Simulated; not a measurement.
With DFT-r²SCAN with PAW potentials, MgTe in the zinc blende structure (F-43m) relaxes to a = 6.467 Å. Mg has 4 nearest neighbours from 2.80 Å (tetrahedral); Te has 4 nearest neighbours from 2.80 Å (tetrahedral). Its formation energy from the elements is -1.06 eV/atom, with no fitted shifts.

The Kohn–Sham gap is 3.11 eV (direct). The valence maximum lies at Γ and the conduction minimum at Γ.

Measured, for comparison: gap (eV) 3.67 [0 K or low temperature; 2 K; as given in arXiv:1206.3780] against 3.11 (no spin–orbit coupling). The calculation is for a static lattice.

Symmetry was held in the r²SCAN relaxation. The references are the lowest solids computed at this level, not always the standard phases. Spin–orbit coupling is left out wherever it is not named.

Potentials: the earlier of the program's two PAW sets. The files were generated under PBE; for other functionals the program regenerates the frozen cores, and for LDA and PBEsol the local potential too.
